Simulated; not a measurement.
Results of PBEsol-D3(BJ) (plane waves, PAW) for chalcopyrite ZnGeP₂.

Numerical settings: plane-wave cutoff 520 eV, 10×10×10 k mesh, Fermi–Dirac smearing 0.01 eV, scalar-relativistic PAW data made under PBE.

Computed at the level's own relaxed cell.

### Question
Estimate the smallest direct gap on the k points sampled, c axis length and volume per atom that the calculation returns.

### Answer

- smallest direct gap on the k points sampled: 1.18 eV
- c axis length: 10.611 Å
- volume per atom: 19.15 Å³/atom

Measured, for comparison: lattice parameter c 10.74 Å (temperature not stated, not corrected to a static lattice; as tabulated in Rashkeev et al. (1999), arXiv:cond-mat/9809378). Computed (rounded) less measured: lattice parameter c -1.2 %. A static lattice is as a rule a little smaller and stiffer than an uncorrected measurement, which narrows the difference in the lattice parameter c and would widen misses of the other sign.

Note: the bulk modulus comes from volumes at which shape and atoms were relaxed.

Spin–orbit coupling is not included.

Computed values are for the static lattice.

The result took about 40 core-minutes (a rough figure).
